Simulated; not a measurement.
# SiPH (singlet): correlated methods under varied settings at distance Si1–H3 = 3.247 Å

Aim: run SiPH (singlet) at one geometry under a spread of methods and options, and see what each costs and gives.

Computed with an electronic-structure code, Gaussian basis. Level: the settings change from run to run.

9 further runs of the same task are left out: 7 that didn't finish, 2 set aside as unsound or not needed.

**1. What is computed**

The geometry derives from a PBE0/def2-TZVP stationary point (not a proven minimum). One bond is set to the value named and the two fragments are kept rigid.

3 atoms, charge 0, spin multiplicity 1.

Atoms are counted from 1 here; the program's logs count them from 0.

Bond lengths: Si1–P2 1.944 Å.

Coordinates:

```xyz
3
charge 0, multiplicity 1
Si    0.00000    0.00000    0.43420
P     0.00000    0.00000    2.37860
H     0.00000    0.00000   -2.81280
```

**2. MP2 on RHF/def2-mTZVP**

Input file in.yaml:

```yaml
crystal:
  periodic: [false, false, false]
  atoms:
    - {symbol: Si, position_ang: [0.000000, 0.000000, 0.434200]}
    - {symbol: P, position_ang: [0.000000, 0.000000, 2.378600]}
    - {symbol: H, position_ang: [0.000000, 0.000000, -2.812800]}
basis:
  gaussian: {orbitals: def2-mTZVP}
magnetization: {spin_polarized: false}
correlation: {method: mp2, electrons: outside_noble_gas}
output: {forces: true}
```

Command:

```bash
$ dft run in.yaml --threads 1 --pin off --events-out ev --progress --plain --max-ram 2393MiB
```

Log:

```text
Functional definition: HF
  name "HF"
  cite "Fock, Z. Phys. 61, 126 (1930) doi:10.1007/BF01340294"
  parent pbe
  exchange = exact_x
  correlation = 0
393 factors; integrals over basis functions are off by at most 1.0e-3 eV
mean field evaluation 1: about -17141.1000 eV, gradient 1.6e1 eV
mean field evaluation 2: about -17141.1034 eV, gradient 1.6e1 eV
mean field evaluation 4: about -17142.3414 eV, gradient 1.8e0 eV
mean field evaluation 8: about -17142.3931 eV, gradient 1.6e-1 eV
mean field evaluation 16: about -17142.3923 eV, gradient 2.9e-1 eV
mean field -17142.39340626 eV, -629.9713381486 hartree, gradient 2.9e-6 eV, S^2 0.000000; 2 other end points of the search recorded, 0 dependent functions left out; unrestricted orbitals would lower it
mean field evaluation 32: about -17145.4602 eV, gradient 2.2e-4 eV
unrestricted determinant -17145.46018318 eV, -630.0840401217 hartree, S^2 1.7977
10 core orbitals not correlated: weight in the atoms' cores, before any rotation towards them, 1.000 or more for the frozen orbitals, at most 0.000 for the correlated occupied ones
reference -17142.39340626 eV, -629.9713381486 hartree; 5, 5 occupied and 32, 32 virtual orbitals, 393 factors
second order -6.81414782 eV of doubles, -0.00000000 eV of singles
the calculation of the forces begins
Total energy: -17149.20755409 eV, -630.2217534623 hartree
Atom 0 at     0.000000     0.000000     0.434200 Å, force    -0.000000     0.000000    -2.554182 eV/Å
Atom 1 at     0.000000     0.000000     2.378600 Å, force     0.000000    -0.000000     1.723988 eV/Å
Atom 2 at     0.000000     0.000000    -2.812800 Å, force     0.000000     0.000000     0.830195 eV/Å
Dipole moment:    -0.000000     0.000000    -0.126236 e Å
```

Wall time 2.4 s (1 thread of Intel Xeon at 2.50GHz, shared host).

**3. CCSD on RHF/def2-SVP**

Edit in.yaml of step 2 so:

```diff
@@ -7,5 +7,5 @@
 basis:
-  gaussian: {orbitals: def2-mTZVP}
+  gaussian: {orbitals: def2-SVP, fitting: {mean_field: def2-universal-jkfit}}
 magnetization: {spin_polarized: false}
-correlation: {method: mp2, electrons: outside_noble_gas}
+correlation: {method: ccsd, electrons: all}
 output: {forces: true}
```

Same command.

Log:

```text
Functional definition: HF
  name "HF"
  cite "Fock, Z. Phys. 61, 126 (1930) doi:10.1007/BF01340294"
  parent pbe
  exchange = exact_x
  correlation = 0
274 factors; integrals over basis functions are off by at most 6.1e-1 eV
mean field evaluation 1: about -17135.8419 eV, gradient 1.4e1 eV
mean field evaluation 2: about -17135.5439 eV, gradient 1.7e1 eV
mean field evaluation 4: about -17136.9116 eV, gradient 6.3e-1 eV
mean field evaluation 8: about -17135.8419 eV, gradient 1.4e1 eV
mean field evaluation 16: about -17136.9192 eV, gradient 3.1e-1 eV
mean field evaluation 32: about -17133.8400 eV, gradient 1.9e0 eV
mean field -17136.92029107 eV, -629.7702048750 hartree, gradient 2.7e-6 eV, S^2 0.000000; 3 other end points of the search recorded, 0 dependent functions left out; unrestricted orbitals would lower it
mean field evaluation 64: about -17135.9984 eV, gradient 3.8e0 eV
mean field evaluation 96: about -17136.9799 eV, gradient 5.2e-1 eV
mean field evaluation 128: about -17139.8503 eV, gradient 4.3e-2 eV
mean field evaluation 160: about -17140.1683 eV, gradient 5.2e-2 eV
mean field evaluation 192: about -17139.9383 eV, gradient 3.1e0 eV
mean field evaluation 224: about -17136.9203 eV, gradient 5.4e-2 eV
determinant -17136.92029107 eV, -629.7702048750 hartree, with singles and doubles -17145.47114941 eV, -630.0844431231 hartree
determinant -17133.86596887 eV, -629.6579606045 hartree, with singles and doubles -17143.64518062 eV, -630.0173400075 hartree
unrestricted determinant -17140.16878041 eV, -629.8895846563 hartree, S^2 1.1642
reference -17136.92029107 eV, -629.7702048750 hartree; 15, 15 occupied and 26, 26 virtual orbitals, 274 factors
second order -7.41594795 eV of doubles, -0.00000000 eV of singles
cycle   1  -7.08131448 eV  change    -1.2e0 eV  update   1.5e-1
cycle   2  -7.63934894 eV  change   -5.6e-1 eV  update   1.0e-1
cycle   3  -7.94551192 eV  change   -3.1e-1 eV  update   7.1e-2
cycle   4  -8.13798032 eV  change   -1.9e-1 eV  update   5.0e-2
cycle   5  -8.55085319 eV  change   -4.1e-1 eV  update   3.5e-2
cycle   6  -8.49902641 eV  change    5.2e-2 eV  update   4.6e-3
cycle   7  -8.51959477 eV  change   -2.1e-2 eV  update   3.0e-3
cycle   8  -8.53107046 eV  change   -1.1e-2 eV  update   9.9e-4
cycle   9  -8.52321262 eV  change    7.9e-3 eV  update   6.3e-4
cycle  10  -8.52448419 eV  change   -1.3e-3 eV  update   3.5e-4
cycle  11  -8.52516282 eV  change   -6.8e-4 eV  update   1.6e-4
cycle  12  -8.52561811 eV  change   -4.6e-4 eV  update   7.6e-5
cycle  13  -8.52572647 eV  change   -1.1e-4 eV  update   2.9e-5
cycle  14  -8.52566050 eV  change    6.6e-5 eV  update   1.6e-5
cycle  15  -8.52566591 eV  change   -5.4e-6 eV  update   7.4e-6
cycle  16  -8.52565355 eV  change    1.2e-5 eV  update   3.4e-6
cycle  17  -8.52565364 eV  change   -9.3e-8 eV  update   1.3e-6
cycle  18  -8.52565576 eV  change   -2.1e-6 eV  update   4.4e-7
cycle  19  -8.52565561 eV  change    1.5e-7 eV  update   2.0e-7
cycle  20  -8.52565621 eV  change   -6.0e-7 eV  update   2.5e-7
WARN: the results are in doubt because among natural orbitals full CI differs from the method by -0.245 eV
the calculation of the forces begins
Total energy: -17145.44594728 eV, -630.0835169618 hartree
Atom 0 at     0.000000     0.000000     0.434200 Å, force    -0.000000    -0.000000    -1.898189 eV/Å
Atom 1 at     0.000000     0.000000     2.378600 Å, force     0.000000     0.000000     1.265304 eV/Å
Atom 2 at     0.000000     0.000000    -2.812800 Å, force    -0.000000    -0.000000     0.632885 eV/Å
Dipole moment:    -0.000000    -0.000000    -0.232321 e Å
In doubt: among natural orbitals full CI differs from the method by -0.245 eV
```

Run time: 16 s. Hardware: 1 thread of Intel Xeon at 2.50GHz, shared host.

From the report: correlation -8.5257 eV; T1 0.022; largest double amplitude 0.56. The program marks this result as in doubt; its last lines say why.

**4. CCSD(T) on UHF/6-31G**

Input file in.yaml:

```yaml
crystal:
  periodic: [false, false, false]
  atoms:
    - {symbol: Si, position_ang: [0.000000, 0.000000, 0.434200]}
    - {symbol: P, position_ang: [0.000000, 0.000000, 2.378600]}
    - {symbol: H, position_ang: [0.000000, 0.000000, -2.812800]}
basis:
  gaussian: {orbitals: 6-31G}
magnetization: {spin_polarized: true, initial_magnetization: 0}
correlation: {method: ccsd_t, electrons: valence}
```

Launched as before.

Log:

```text
Functional definition: HF
  name "HF"
  cite "Fock, Z. Phys. 61, 126 (1930) doi:10.1007/BF01340294"
  parent pbe
  exchange = exact_x
  correlation = 0
312 factors; integrals over basis functions are off by at most 1.6e-4 eV
mean field evaluation 1: about -17138.3953 eV, gradient 1.2e1 eV
mean field evaluation 2: about -17138.3993 eV, gradient 1.2e1 eV
mean field evaluation 4: about -17140.0284 eV, gradient 1.3e0 eV
mean field evaluation 8: about -17140.0874 eV, gradient 3.6e-4 eV
mean field evaluation 16: about -17140.1773 eV, gradient 6.3e-1 eV
mean field evaluation 32: about -17141.3731 eV, gradient 8.1e0 eV
mean field evaluation 64: about -17138.3953 eV, gradient 1.2e1 eV
mean field evaluation 96: about -17143.0971 eV, gradient 8.7e-4 eV
mean field evaluation 128: about -17143.0971 eV, gradient 7.7e-6 eV
mean field evaluation 160: about -17143.0584 eV, gradient 2.1e-2 eV
mean field evaluation 192: about -17143.0565 eV, gradient 4.6e-4 eV
mean field evaluation 224: about -17143.1610 eV, gradient 2.7e-2 eV
mean field evaluation 256: about -17143.0716 eV, gradient 3.1e-1 eV
mean field evaluation 288: about -17143.0220 eV, gradient 3.3e-1 eV
mean field evaluation 320: about -17143.0565 eV, gradient 2.5e-4 eV
mean field evaluation 352: about -17142.6519 eV, gradient 2.3e0 eV
mean field evaluation 384: about -17143.1276 eV, gradient 2.8e-1 eV
mean field evaluation 416: about -17140.2861 eV, gradient 2.4e-1 eV
mean field evaluation 448: about -17140.2899 eV, gradient 8.6e-2 eV
mean field evaluation 480: about -17140.2974 eV, gradient 6.8e-2 eV
mean field evaluation 512: about -17141.0618 eV, gradient 4.1e0 eV
mean field evaluation 544: about -17140.2847 eV, gradient 5.2e-4 eV
mean field evaluation 576: about -17143.1212 eV, gradient 9.4e-1 eV
mean field evaluation 608: about -17143.0610 eV, gradient 8.3e-1 eV
mean field evaluation 640: about -17142.8571 eV, gradient 1.3e0 eV
mean field evaluation 672: about -17140.1400 eV, gradient 7.9e-3 eV
mean field evaluation 704: about -17138.7037 eV, gradient 2.6e0 eV
mean field evaluation 736: about -17140.5053 eV, gradient 7.9e-2 eV
mean field evaluation 768: about -17142.9790 eV, gradient 4.8e-1 eV
mean field -17143.30502114 eV, -630.0048393775 hartree, gradient 1.8e-6 eV, S^2 1.876686; 22 other end points of the search recorded, 0 dependent functions left out
determinant -17143.30502114 eV, -630.0048393775 hartree, with singles and doubles -17146.42771022 eV, -630.1195960844 hartree
determinant -17143.16105790 eV, -629.9995488259 hartree, with singles and doubles -17146.16781583 eV, -630.1100451418 hartree
determinant -17143.09711881 eV, -629.9971991076 hartree, with singles and doubles -17146.40054663 eV, -630.1185978408 hartree
determinant -17143.05649477 eV, -629.9957062019 hartree, with singles and doubles -17145.74492296 eV, -630.0945041154 hartree
determinant -17140.50776527 eV, -629.9020421202 hartree, with singles and doubles -17143.13992261 eV, -629.9987721184 hartree
determinant -17140.35029317 eV, -629.8962551271 hartree, with singles and doubles -17142.17099985 eV, -629.9631648637 hartree
determinant -17140.30380167 eV, -629.8945465963 hartree, with singles and doubles -17142.56395568 eV, -629.9776057242 hartree
determinant -17140.28468549 eV, -629.8938440895 hartree, with singles and doubles -17142.43848190 eV, -629.9729946479 hartree
determinant -17140.14003159 eV, -629.8885281568 hartree, with singles and doubles -17142.48343426 eV, -629.9746466166 hartree
determinant -17139.94662934 eV, -629.8814207551 hartree, with singles and doubles -17142.35407172 eV, -629.9698926307 hartree
determinant -17143.30502114 eV, -630.0048393775 hartree, with singles and doubles -17146.44315854 eV, -630.1201637997 hartree
determinant -17143.16105790 eV, -629.9995488259 hartree, with singles and doubles -17146.42191503 eV, -630.1193831150 hartree
determinant -17143.09711881 eV, -629.9971991076 hartree, with singles and doubles -17146.41342772 eV, -630.1190712122 hartree
determinant -17143.00057915 eV, -629.9936513405 hartree, with singles and doubles -17146.39510494 eV, -630.1183978624 hartree
determinant -17143.00057915 eV, -629.9936513405 hartree, with singles and doubles -17146.44655929 eV, -630.1202887751 hartree
determinant -17140.08730467 eV, -629.8865904783 hartree, with singles and doubles -17146.22344306 eV, -630.1120894049 hartree
10 core orbitals not correlated: weight in the atoms' cores, before any rotation towards them, 1.000 or more for the frozen orbitals, at most 0.000 for the correlated occupied ones
reference -17143.30502114 eV, -630.0048393775 hartree; 5, 5 occupied and 13, 13 virtual orbitals, 312 factors
second order -1.93746792 eV of doubles, -0.00000000 eV of singles
cycle   1  -3.13813518 eV  change    2.2e-6 eV  update   4.3e-6
cycle   2  -3.13812916 eV  change    6.0e-6 eV  update   3.6e-6
cycle   3  -3.13812445 eV  change    4.7e-6 eV  update   2.1e-6
perturbative correction -0.10975113 eV, -0.0040332798 hartree
WARN: the results are in doubt because among natural orbitals full CI differs from the method by -0.132 eV
Total energy: -17146.55289673 eV, -630.1241966037 hartree
In doubt: among natural orbitals full CI differs from the method by -0.132 eV
```

It took 18 s on 1 thread of Intel Xeon at 2.50GHz, shared host.

From the report: ⟨S²⟩ of the determinant 1.877 (pure singlet: 0.00); correlation -3.2479 eV; T1 0.121; largest double amplitude 0.16. The determinant is far from a pure spin state, so its energy mixes those of several spin states (harmless only where they are near-degenerate, as at dissociation). The program marks this result as in doubt; its last lines say why.

**5. BCCD on UHF/6-31G**

Edit in.yaml of step 4 so:

```diff
@@ -9,2 +9,3 @@
 magnetization: {spin_polarized: true, initial_magnetization: 0}
-correlation: {method: ccsd_t, electrons: valence}
+correlation: {method: bccd, electrons: all, diis_vectors: 4}
+scf: {lower_state_search: full}
```

Launched as before.

Log:

```text
Functional definition: HF
  name "HF"
  cite "Fock, Z. Phys. 61, 126 (1930) doi:10.1007/BF01340294"
  parent pbe
  exchange = exact_x
  correlation = 0
312 factors; integrals over basis functions are off by at most 1.6e-4 eV
mean field evaluation 1: about -17138.3953 eV, gradient 1.2e1 eV
mean field evaluation 2: about -17138.3993 eV, gradient 1.2e1 eV
mean field evaluation 4: about -17140.0284 eV, gradient 1.3e0 eV
mean field evaluation 8: about -17140.0874 eV, gradient 3.6e-4 eV
mean field evaluation 16: about -17140.1773 eV, gradient 6.3e-1 eV
mean field evaluation 32: about -17141.3731 eV, gradient 8.1e0 eV
mean field evaluation 64: about -17138.3953 eV, gradient 1.2e1 eV
mean field evaluation 96: about -17143.0971 eV, gradient 8.7e-4 eV
mean field evaluation 128: about -17143.0971 eV, gradient 7.7e-6 eV
mean field evaluation 160: about -17143.0584 eV, gradient 2.1e-2 eV
mean field evaluation 192: about -17143.0565 eV, gradient 3.2e-6 eV
mean field evaluation 224: about -17143.0565 eV, gradient 1.6e-6 eV
mean field evaluation 256: about -17143.0565 eV, gradient 4.6e-2 eV
mean field evaluation 288: about -17143.0970 eV, gradient 2.6e-2 eV
mean field evaluation 320: about -17143.0272 eV, gradient 3.7e-1 eV
mean field evaluation 352: about -17143.1611 eV, gradient 3.0e-4 eV
mean field evaluation 384: about -17140.7287 eV, gradient 9.6e0 eV
mean field evaluation 416: about -17139.0214 eV, gradient 7.1e0 eV
mean field evaluation 448: about -17143.1579 eV, gradient 5.6e-2 eV
mean field evaluation 480: about -17140.1901 eV, gradient 2.5e0 eV
mean field evaluation 512: about -17140.3023 eV, gradient 2.3e-1 eV
mean field evaluation 544: about -17140.3038 eV, gradient 4.1e-3 eV
mean field evaluation 576: about -17138.8777 eV, gradient 7.9e0 eV
mean field evaluation 608: about -17140.3011 eV, gradient 1.6e0 eV
mean field evaluation 640: about -17139.9467 eV, gradient 2.9e-2 eV
mean field evaluation 672: about -17142.9489 eV, gradient 1.5e0 eV
mean field evaluation 704: about -17143.1210 eV, gradient 9.4e-1 eV
mean field evaluation 736: about -17140.3071 eV, gradient 2.4e-1 eV
mean field evaluation 768: about -17139.1719 eV, gradient 7.1e0 eV
mean field evaluation 800: about -17138.7032 eV, gradient 2.6e-2 eV
mean field evaluation 832: about -17140.0531 eV, gradient 1.2e0 eV
mean field evaluation 864: about -17143.0006 eV, gradient 6.1e-4 eV
mean field -17143.30502114 eV, -630.0048393775 hartree, gradient 1.8e-6 eV, S^2 1.876686; 27 other end points of the search recorded, 0 dependent functions left out
determinant -17143.30502114 eV, -630.0048393775 hartree, with singles and doubles -17146.60458330 eV, -630.1260960501 hartree
determinant -17143.16105790 eV, -629.9995488259 hartree, with singles and doubles -17146.34675677 eV, -630.1166211002 hartree
determinant -17143.09711881 eV, -629.9971991076 hartree, with singles and doubles -17146.57860921 eV, -630.1251415201 hartree
determinant -17143.05649477 eV, -629.9957062019 hartree, with singles and doubles -17145.92469488 eV, -630.1011106118 hartree
determinant -17140.50776527 eV, -629.9020421202 hartree, with singles and doubles -17143.31744133 eV, -630.0052958108 hartree
determinant -17140.35029317 eV, -629.8962551271 hartree, with singles and doubles -17142.35001673 eV, -629.9697436126 hartree
determinant -17140.30380167 eV, -629.8945465963 hartree, with singles and doubles -17142.74393457 eV, -629.9842198262 hartree
determinant -17140.28468549 eV, -629.8938440895 hartree, with singles and doubles -17142.61854089 eV, -629.9796116936 hartree
determinant -17140.14003159 eV, -629.8885281568 hartree, with singles and doubles -17142.66315466 eV, -629.9812512195 hartree
determinant -17139.94662934 eV, -629.8814207551 hartree, with singles and doubles -17142.53192007 eV, -629.9764284372 hartree
determinant -17143.30502114 eV, -630.0048393775 hartree, with singles and doubles -17146.61967432 eV, -630.1266506349 hartree
determinant -17143.16105790 eV, -629.9995488259 hartree, with singles and doubles -17146.59996822 eV, -630.1259264490 hartree
determinant -17143.09711881 eV, -629.9971991076 hartree, with singles and doubles -17146.59149292 eV, -630.1256149876 hartree
reference -17143.30502114 eV, -630.0048393775 hartree; 15, 15 occupied and 13, 13 virtual orbitals, 312 factors
second order -2.13203279 eV of doubles, -0.00000000 eV of singles
cycle   1  -3.29632061 eV  change    1.8e-2 eV  update   9.7e-2
cycle   2  -3.34586391 eV  change   -5.0e-2 eV  update   3.5e-2
cycle   3  -3.31884233 eV  change    2.7e-2 eV  update   2.5e-2
cycle   4  -3.29158400 eV  change    2.7e-2 eV  update   1.9e-2
cycle   5  -3.27997269 eV  change    1.2e-2 eV  update   1.1e-2
cycle   6  -3.27471111 eV  change    5.3e-3 eV  update   4.5e-3
cycle   7  -3.27885914 eV  change   -4.1e-3 eV  update   2.2e-3
cycle   8  -3.28074279 eV  change   -1.9e-3 eV  update   1.1e-3
cycle   9  -3.28163458 eV  change   -8.9e-4 eV  update   5.5e-4
cycle  10  -3.28177324 eV  change   -1.4e-4 eV  update   2.9e-4
cycle  11  -3.28170573 eV  change    6.8e-5 eV  update   2.1e-4
cycle  12  -3.28177298 eV  change   -6.7e-5 eV  update   1.6e-4
cycle  13  -3.28185355 eV  change   -8.1e-5 eV  update   1.2e-4
cycle  14  -3.28192619 eV  change   -7.3e-5 eV  update   9.4e-5
cycle  15  -3.28200883 eV  change   -8.3e-5 eV  update   8.0e-5
cycle  16  -3.28210599 eV  change   -9.7e-5 eV  update   6.8e-5
cycle  17  -3.28215641 eV  change   -5.0e-5 eV  update   4.8e-5
cycle  18  -3.28216059 eV  change   -4.2e-6 eV  update   3.3e-5
cycle  19  -3.28214739 eV  change    1.3e-5 eV  update   2.5e-5
cycle  20  -3.28213936 eV  change    8.0e-6 eV  update   2.1e-5
cycle  21  -3.28213136 eV  change    8.0e-6 eV  update   1.6e-5
cycle  22  -3.28213220 eV  change   -8.4e-7 eV  update   1.1e-5
cycle  23  -3.28213664 eV  change   -4.4e-6 eV  update   7.6e-6
cycle  24  -3.28213998 eV  change   -3.3e-6 eV  update   5.3e-6
WARN: the results are in doubt because among natural orbitals full CI differs from the method by -0.202 eV
Total energy: -17146.58716113 eV, -630.1254557971 hartree
In doubt: among natural orbitals full CI differs from the method by -0.202 eV
```

Run time: 32 s. Hardware: 1 thread of Intel Xeon at 2.50GHz, shared host.

From the report: ⟨S²⟩ of the determinant 1.877 (pure singlet: 0.00); correlation -3.2821 eV; largest double amplitude 0.13. The determinant is far from a pure spin state, so its energy mixes those of several spin states (harmless only where they are near-degenerate, as at dissociation). Mind the lines of doubt at the end of the log.

(Continued in part 2 of 2.)
